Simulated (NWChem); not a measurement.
**NO (SMILES [N]=O): UB3LYP/6-31G(d) (spherical functions)**

Wanted: energy and gradient of NO. 

The results are computed with NWChem 7.3.0.

1 further run of the same task is left out (set aside as unsound or not needed).

**What was measured.**

NIST CCCBDB quotes, for the gas: dipole moment 0.15 D.

How close the calculation comes is told below.

## (1) Starting point

NO has 2 atoms, charge 0, and is taken as a doublet. As SMILES, `[N]=O`. The shape is that of a PBE0-D4/def2-TZVP optimisation.

Bond lengths: N1–O2 1.140 Å.

## (2) Energy and forces at UB3LYP/6-31G(d) (spherical functions)

no.nw

```
start no
memory stack 880 mb heap 220 mb global 1100 mb

geometry noautosym nocenter noautoz
N       -0.483620       0.177030      -0.243990
O        0.483620      -0.177030       0.243990
end

basis spherical bse
* library 6-31G*
end

dft
xc b3lyp
mult 2
grid xfine
convergence energy 1e-08
iterations 100
mulliken
print medium
end

task dft gradient
```

Launch:

```sh
nwchem no.nw > no.out
```

The log of the run:

```text
[...]
          Wavefunction type:  spin polarized.
          No. of atoms     :     2
          No. of electrons :    15
[...]
          Charge           :     0
          Spin multiplicity:     2
[...]
          AO basis - number of functions:    28
[...]
              XC Information
              --------------
                         B3LYP Method XC Potential
                     Hartree-Fock (Exact) Exchange  0.200
                        Slater Exchange Functional  0.800 local
                    Becke 1988 Exchange Functional  0.720 non-local
              Lee-Yang-Parr Correlation Functional  0.810
                  VWN I RPA Correlation Functional  0.190 local
[...]
 d= 0,ls=0.0,diis     1   -129.8443612865 -1.56D+02  1.31D-02  1.09D-01     0.3
[...]
 d= 0,ls=0.0,diis    11   -129.8844433145 -5.51D-10  1.92D-07  2.27D-11     2.9
[...]
         Total DFT energy =     -129.884443314509
      One electron energy =     -228.374137562887
           Coulomb energy =       87.866207879932
    Exchange-Corr. energy =      -15.376826111230
 Nuclear repulsion energy =       26.000312479675
[...]
      Total Density - Mulliken Population Analysis
     ---------------------------------------------
    Atom       Charge   Shell Charges
 -----------   ------   -------------------------------------------------------
    1 N    7     6.89   2.00  0.90  2.16  0.92  0.85  0.07
    2 O    8     8.11   2.00  0.96  2.82  0.91  1.37  0.05
[...]
      <S2> =      0.7524 (Exact =     0.7500)
[...]
  wavefunction    = open shell
                         DFT ENERGY GRADIENTS
    atom               coordinates                        gradient
                 x          y          z           x          y          z
   1 N      -0.913909   0.334538  -0.461074    0.035603  -0.013032   0.017962
   2 O       0.913909  -0.334538   0.461074   -0.035603   0.013032  -0.017962
[...]
```

Wall time 3.9 s (1 thread of Intel Xeon Platinum 8488C (Sapphire Rapids), shared host); peak memory 0.11 GiB.

## (3) What came out

Level: UB3LYP/6-31G* (spherical functions).

| quantity | value |
| --- | --- |
| total energy | -129.88444 Eh |
| dipole moment | 0.13 D |
| HOMO energy (highest over α and β) | -5.63 eV |
| LUMO energy (lowest over α and β) | -2.62 eV |
| ⟨S²⟩ | 0.752 |
| largest force on an atom | 2.157 eV/Å |

The largest force is 2.16 eV/Å: the shape isn't a stationary point for this species at this level. The measured dipole moment is 0.15 D (NIST CCCBDB); the computed value is 0.02 D (16 %) too low.
